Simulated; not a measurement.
With the unnamed program at the PBEsol level (PAW), Pd in the fcc (Cu type) structure (Fm-3m) relaxes to a = 3.875 Å. Pd has 12 nearest neighbours from 2.74 Å (cuboctahedral).

Electronic character: metallic (no gap).

Measured, for comparison: a (Å) 3.876 [static lattice; 0 K; as given in Daniel Mejia-Rodriguez, S. B. Trickey, Physical review. B. (2018), arXiv:1807.09216] against 3.875. The calculation is for a static lattice.

Symmetry was held in the PBEsol relaxation. The run is not spin-polarised. Scalar-relativistic: spin–orbit coupling is off unless named, which matters more the heavier the elements.

Potentials: the later of the program's two PAW sets.
